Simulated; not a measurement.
Chalcopyrite AgGaS2 was calculated with r²SCAN+rVV10 (plane waves, PAW).

Settings: plane-wave cutoff 560 eV, 8×8×8 k mesh, Fermi–Dirac smearing 0.01 eV, no spin polarisation, scalar-relativistic PAW data made under PBE.

The cell is scaled about its equilibrium volume:

Shape and atoms are relaxed at each volume.

```json
[
 {"V (Å³/atom)": "20.363", "P (GPa)": "3.21", "direct gap at Γ (eV)": "1.711", "c (Å)": "10.105", "a (Å)": "5.678"},
 {"V (Å³/atom)": "20.788", "P (GPa)": "1.51", "direct gap at Γ (eV)": "1.636", "c (Å)": "10.224", "a (Å)": "5.704"},
 {"V (Å³/atom)": "21.212", "P (GPa)": "-0.01", "direct gap at Γ (eV)": "1.568", "c (Å)": "10.321", "a (Å)": "5.734"},
 {"V (Å³/atom)": "21.636", "P (GPa)": "-1.36", "direct gap at Γ (eV)": "1.504", "c (Å)": "10.414", "a (Å)": "5.766"},
 {"V (Å³/atom)": "22.060", "P (GPa)": "-2.57", "direct gap at Γ (eV)": "1.444", "c (Å)": "10.501", "a (Å)": "5.798"}
]
```

A straight line through the gaps at Γ against ln V gives a volume deformation potential dE_g(Γ)/d ln V of -3.3 eV: the gap at Γ widens under compression.

Measured, for comparison: band gap 2.73 eV (temperature not stated, no zero-point or thermal correction, direct or pseudo-direct at Γ; as tabulated in Ghosh et al. (2024), arXiv:2401.16805).

Note: the bulk modulus comes from volumes at which shape and atoms were relaxed.

Spin–orbit coupling is not included.

The program is an electronic-structure code.
